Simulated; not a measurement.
# CH₂ (singlet): correlated methods under varied settings at a displaced geometry (v1)

Aim: run CH₂ (singlet) at one geometry under a spread of methods and options, and see what each costs and gives.

The runs use an electronic-structure code, Gaussian basis; the settings change from run to run.

15 further runs of the same task are left out: 3 that didn't finish, 12 set aside as unsound or not needed.

### 1 The geometry

The geometry is a PBE0/def2-TZVP stationary point (not a proven minimum) with its atoms shifted at random (size 0.040 Å).

3 atoms, charge 0, spin multiplicity 1.

Atoms are counted from 1 here; the program's logs count them from 0.

Bond lengths: C1–H2 1.111 Å, C1–H3 1.101 Å. Angles: H2–C1–H3 99.1°.

### 2 BCCD(T) on RHF/aug-cc-pVDZ

in.yaml reads:

```yaml
crystal:
  periodic: [false, false, false]
  atoms:
    - {symbol: C, position_ang: [-0.003327, -0.103004, 0.004665]}
    - {symbol: H, position_ang: [-0.004160, 0.584047, -0.868581]}
    - {symbol: H, position_ang: [0.043804, 0.643357, 0.812992]}
basis:
  gaussian: {orbitals: aug-cc-pVDZ, fitting: {mean_field: def2-universal-jkfit}}
magnetization: {spin_polarized: false}
correlation: {method: bccd_t, electrons: all}
```

Launch:

```
$ dft run in.yaml --threads 1 --pin off --events-out ev --progress --plain --max-ram 2393MiB
```

Output:

```text
Functional definition: HF
  name "HF"
  cite "Fock, Z. Phys. 61, 126 (1930) doi:10.1007/BF01340294"
  parent pbe
  exchange = exact_x
  correlation = 0
111 factors; integrals over basis functions are off by at most 2.9e-1 eV
mean field evaluation 1: about -1057.7233 eV, gradient 9.2e0 eV
mean field evaluation 2: about -1058.0463 eV, gradient 2.3e0 eV
mean field evaluation 4: about -1058.0853 eV, gradient 1.8e-1 eV
mean field evaluation 8: about -1058.0463 eV, gradient 2.3e0 eV
mean field evaluation 16: about -1053.3390 eV, gradient 3.1e-2 eV
mean field -1058.08565978 eV, -38.8839308006 hartree, gradient 1.3e-6 eV, S^2 0.000000; 0 other end points of the search recorded, 0 dependent functions left out; unrestricted orbitals would lower it
reference -1058.08565978 eV, -38.8839308006 hartree; 4, 4 occupied and 37, 37 virtual orbitals, 111 factors
second order -3.20082737 eV of doubles, -0.00000000 eV of singles
cycle   1  -3.71709617 eV  change   -5.2e-1 eV  update   5.3e-2
cycle   2  -3.92125754 eV  change   -2.0e-1 eV  update   2.5e-2
cycle   3  -3.94700614 eV  change   -2.6e-2 eV  update   1.2e-2
cycle   4  -3.95125655 eV  change   -4.3e-3 eV  update   5.6e-3
cycle   5  -3.95408539 eV  change   -2.8e-3 eV  update   2.6e-3
cycle   6  -3.95463351 eV  change   -5.5e-4 eV  update   9.0e-4
cycle   7  -3.95488220 eV  change   -2.5e-4 eV  update   2.9e-4
cycle   8  -3.95486105 eV  change    2.1e-5 eV  update   8.6e-5
cycle   9  -3.95483230 eV  change    2.9e-5 eV  update   2.8e-5
cycle  10  -3.95483992 eV  change   -7.6e-6 eV  update   8.7e-6
perturbative correction -0.09921660 eV, -0.0036461428 hartree
Total energy: -1062.13971630 eV, -39.0329146298 hartree
```

Wall time 0.24 s (1 thread of Arm Neoverse V1, shared host).

From the report: correlation -4.0541 eV; largest double amplitude 0.09.

### 3 CCSDT(Q) on RHF/def2-SVP

in.yaml, as its differences from that of step 2:

```diff
@@ -7,4 +7,6 @@
 basis:
-  gaussian: {orbitals: aug-cc-pVDZ, fitting: {mean_field: def2-universal-jkfit}}
+  gaussian: {orbitals: def2-SVP}
 magnetization: {spin_polarized: false}
-correlation: {method: bccd_t, electrons: all}
+correlation: {method: ccsdt_q, electrons: valence}
+accuracy: high
+scf: {lower_state_search: off}
```

Same command.

Output, cut to the lines that bear on the results:

```text
Functional definition: HF
  name "HF"
  cite "Fock, Z. Phys. 61, 126 (1930) doi:10.1007/BF01340294"
  parent pbe
[...]
479 factors; integrals over basis functions are off by at most 2.6e-9 eV
[...]
mean field -1057.02098252 eV, -38.8448046332 hartree, gradient 8.4e-8 eV, S^2 0.000000; 0 other end points of the search recorded, 0 dependent functions left out
1 core orbitals not correlated: weight in the atoms' cores, before any rotation towards them, 1.000 or more for the frozen orbitals, at most 0.000 for the correlated occupied ones
reference -1057.02098252 eV, -38.8448046332 hartree; 3, 3 occupied and 20, 20 virtual orbitals, 479 factors
second order -2.97626756 eV of doubles, -0.00000000 eV of singles
cycle   1  -3.46419781 eV  change   -4.9e-1 eV  update   5.4e-2
[...]
cycle  30  -3.80875397 eV  change   1.7e-10 eV  update  9.4e-11
perturbative correction -0.00359488 eV, -0.0001321096 hartree
Total energy: -1060.83333138 eV, -38.9849058695 hartree
Checks for a lower state left out: stability, starts, cluster_reference, orbital_swaps, neighbouring_geometries, increment
```

Run time: 0.75 s. Hardware: 1 thread of Arm Neoverse V1, shared host.

From the report: correlation -3.8123 eV; T1 0.010; largest double amplitude 0.17.

### 4 MRCISD+Q(4,5)/cc-pVDZ

in.yaml reads:

```yaml
crystal:
  periodic: [false, false, false]
  atoms:
    - {symbol: C, position_ang: [-0.003327, -0.103004, 0.004665]}
    - {symbol: H, position_ang: [-0.004160, 0.584047, -0.868581]}
    - {symbol: H, position_ang: [0.043804, 0.643357, 0.812992]}
basis:
  gaussian: {orbitals: cc-pVDZ}
correlation: {method: fic_mrcisd_q, electrons: outside_noble_gas, active_space: {window: {electrons: 4, orbitals: 5}}}
scf: {lower_state_search: off}
```

The command is unchanged.

Output, cut to the lines that bear on the results:

```text
Functional definition: HF
  name "HF"
  cite "Fock, Z. Phys. 61, 126 (1930) doi:10.1007/BF01340294"
  parent pbe
[...]
221 factors; integrals over basis functions are off by at most 6.5e-4 eV
[...]
mean field -1057.99777484 eV, -38.8807010886 hartree, gradient 3.7e-6 eV, S^2 0.000000; 0 other end points of the search recorded, 0 dependent functions left out
reference -1057.99777484 eV, -38.8807010886 hartree; 4, 4 occupied and 20, 20 virtual orbitals, 221 factors
state -1059.38878636 eV, -38.9318198191 hartree
contracted CI cycle   1: correlation 0.00000000 eV, 0.0000000000 hartree, residual 1.33e1 eV
contracted CI cycle   2: correlation -2.29300461 eV, -0.0842663650 hartree, residual 2.57e0 eV
contracted CI cycle   3: correlation -2.38581068 eV, -0.0876769253 hartree, residual 7.06e-1 eV
contracted CI cycle   4: correlation -2.39375559 eV, -0.0879688953 hartree, residual 2.30e-1 eV
contracted CI cycle   5: correlation -2.39466032 eV, -0.0880021436 hartree, residual 8.92e-2 eV
contracted CI cycle   6: correlation -2.39480604 eV, -0.0880074986 hartree, residual 3.87e-2 eV
contracted CI cycle   7: correlation -2.39483296 eV, -0.0880084880 hartree, residual 1.70e-2 eV
contracted CI cycle   8: correlation -2.39483793 eV, -0.0880086705 hartree, residual 6.58e-3 eV
contracted CI cycle   9: correlation -2.39483860 eV, -0.0880086951 hartree, residual 2.15e-3 eV
contracted CI cycle  10: correlation -2.39483867 eV, -0.0880086980 hartree, residual 7.38e-4 eV
state -1059.38878636 eV, -38.9318198191 hartree; corrected -1061.87417764 eV, -39.0231562641 hartree
Total energy: -1061.87417764 eV, -39.0231562641 hartree
Checks for a lower state left out: stability, starts, cluster_reference, orbital_swaps, neighbouring_geometries, increment
```

It took 0.45 s on 1 thread of Arm Neoverse V1, shared host.

From the report: 52 determinants; active occupations 1.98, 1.91, 0.08, 0.02, 0.01.

### 5 CISD/aug-cc-pVDZ

in.yaml reads:

```yaml
crystal:
  periodic: [false, false, false]
  atoms:
    - {symbol: C, position_ang: [-0.003327, -0.103004, 0.004665]}
    - {symbol: H, position_ang: [-0.004160, 0.584047, -0.868581]}
    - {symbol: H, position_ang: [0.043804, 0.643357, 0.812992]}
basis:
  gaussian: {orbitals: aug-cc-pVDZ}
correlation: {active_space: {ras: {orbitals: [3, 0, 37], electrons: 6, max_holes: 2, max_particles: 2}, fixed_orbitals: true}}
output: {forces: true}
```

Same command.

Output, cut to the lines that bear on the results:

```text
Functional definition: HF
  name "HF"
  cite "Fock, Z. Phys. 61, 126 (1930) doi:10.1007/BF01340294"
  parent pbe
[...]
407 factors; integrals over basis functions are off by at most 1.1e-3 eV
[...]
mean field -1058.08562582 eV, -38.8839295526 hartree, gradient 2.4e-6 eV, S^2 0.000000; 0 other end points of the search recorded, 0 dependent functions left out
reference -1058.08562582 eV, -38.8839295526 hartree; 4, 4 occupied and 37, 37 virtual orbitals, 407 factors
state -1061.83475695 eV, -39.0217075804 hartree
[...]
Total energy: -1061.83475695 eV, -39.0217075804 hartree
Atom 0 at    -0.003327    -0.103004     0.004665 Å, force    -0.022328    -0.474712    -0.234368 eV/Å
Atom 1 at    -0.004160     0.584047    -0.868581 Å, force    -0.008620     0.108361    -0.448207 eV/Å
Atom 2 at     0.043804     0.643357     0.812992 Å, force     0.030948     0.366351     0.682575 eV/Å
Dipole moment:     0.011802     0.361993    -0.012390 e Å
```

Wall time 0.93 s (1 thread of Arm Neoverse V1, shared host).

From the report: 9,610 determinants.

### 6 CCSDT(Q)/B on UHF/cc-pVDZ

in.yaml reads:

```yaml
crystal:
  periodic: [false, false, false]
  atoms:
    - {symbol: C, position_ang: [-0.003327, -0.103004, 0.004665]}
    - {symbol: H, position_ang: [-0.004160, 0.584047, -0.868581]}
    - {symbol: H, position_ang: [0.043804, 0.643357, 0.812992]}
basis:
  gaussian: {orbitals: cc-pVDZ}
magnetization: {spin_polarized: true, initial_magnetization: 0}
hamiltonian: {pseudopotentials: {relativity: none}}
correlation: {method: ccsdt_q_b, electrons: outside_noble_gas}
scf: {lower_state_search: full}
output: {forces: true}
```

Same command.

Output, cut to the lines that bear on the results:

```text
Functional definition: HF
  name "HF"
  cite "Fock, Z. Phys. 61, 126 (1930) doi:10.1007/BF01340294"
  parent pbe
[...]
421 factors; integrals over basis functions are off by at most 1.3e-7 eV
[...]
mean field -1058.46546995 eV, -38.8978885669 hartree, gradient 7.1e-6 eV, S^2 0.692395; 8 other end points of the search recorded, 0 dependent functions left out
determinant -1058.46546995 eV, -38.8978885669 hartree, with singles and doubles -1061.78294600 eV, -39.0198035633 hartree
determinant -1057.55242982 eV, -38.8643349610 hartree, with singles and doubles -1061.24463087 eV, -39.0000208469 hartree
determinant -1058.46546995 eV, -38.8978885669 hartree, with singles and doubles -1061.78895133 eV, -39.0200242548 hartree
determinant -1057.55242982 eV, -38.8643349610 hartree, with singles and doubles -1061.27012827 eV, -39.0009578594 hartree
[...]
determinant -1057.99777699 eV, -38.8807011679 hartree, with singles and doubles -1061.76010932 eV, -39.0189643305 hartree
1 core orbitals not correlated: weight in the atoms' cores, before any rotation towards them, 1.000 or more for the frozen orbitals, at most 0.000 for the correlated occupied ones
reference -1058.46546995 eV, -38.8978885669 hartree; 3, 3 occupied and 20, 20 virtual orbitals, 421 factors
second order -2.68530225 eV of doubles, -0.00000000 eV of singles
cycle   1  -3.13808834 eV  change   -4.5e-1 eV  update   4.5e-2
[...]
cycle  32  -3.39324188 eV  change   -1.8e-7 eV  update   2.4e-7
perturbative correction -0.00218755 eV, -0.0000803912 hartree
[...]
Total energy: -1061.86089939 eV, -39.0226682973 hartree
Atom 0 at    -0.003327    -0.103004     0.004665 Å, force    -0.013339    -0.193425    -0.250599 eV/Å
Atom 1 at    -0.004160     0.584047    -0.868581 Å, force    -0.019589    -0.041715    -0.665334 eV/Å
Atom 2 at     0.043804     0.643357     0.812992 Å, force     0.032928     0.235140     0.915933 eV/Å
Dipole moment:     0.010523     0.322463    -0.010673 e Å
```

It took 14 s on 1 thread of Arm Neoverse V1, shared host.

From the report: ⟨S²⟩ of the determinant 0.692 (pure singlet: 0.00); correlation -3.3954 eV; T1 0.048; largest double amplitude 0.05. The determinant is far from a pure spin state, so its energy mixes those of several spin states (harmless only where they are near-degenerate, as at dissociation).

### 7 All runs side by side

Where basis and cores are those of an earlier FCI/cc-pVDZ run (-1061.8626 eV), and the state is the same kind, the miss against it is given.

```
                     level         correlated  functions  energy (eV)  from FCI (meV)    time
BCCD(T) on RHF/aug-cc-pVDZ                all         41   -1062.1397                  0.24 s
  CCSDT(Q) on RHF/def2-SVP            valence         24   -1060.8333                  0.75 s
     MRCISD+Q(4,5)/cc-pVDZ  outside noble gas         24   -1061.8742           -11.6  0.45 s
          CISD/aug-cc-pVDZ            valence         41   -1061.8348                  0.93 s
 CCSDT(Q)/B on UHF/cc-pVDZ  outside noble gas         24   -1061.8609                    14 s
```

### 8 What came out

```
quantity                               value
    runs                                   5
quickest  BCCD(T) on RHF/aug-cc-pVDZ, 0.24 s
 slowest     CCSDT(Q)/B on UHF/cc-pVDZ, 14 s
```

**Reading.** Total energies in different bases, with other cores or another treatment of relativity can't be set against each other. CCSDT(Q)/B on UHF/cc-pVDZ took 56 times as long as BCCD(T) on RHF/aug-cc-pVDZ; the jobs differ in more than the method.
